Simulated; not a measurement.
System: rock-salt CdO. Method: r²SCAN (plane waves, PAW).

Run with plane-wave cutoff 560 eV, 12×12×12 k mesh, Fermi–Dirac smearing 0.01 eV, scalar-relativistic PAW data made under PBE.

Properties against volume:

```
V (Å³/atom)  P (GPa)  smallest gap on the k mesh (eV)
-----------  -------  -------------------------------
12.244         10.64                            0.230
12.505          6.68                            0.183
12.765          3.15                            0.138
13.026          0.00                            0.095
13.286         -2.81                            0.053
13.547         -5.31                            0.012
13.807         -7.54                            0.000
```

Measured, for comparison: band gap 0.84 eV (100 K, zero-point motion not removed, lower of two indirect gaps; as tabulated in Menéndez-Proupin et al. (2004), arXiv:cond-mat/0405700).

Spin–orbit coupling is not included; it can close the smallest gap of 0.09 eV.
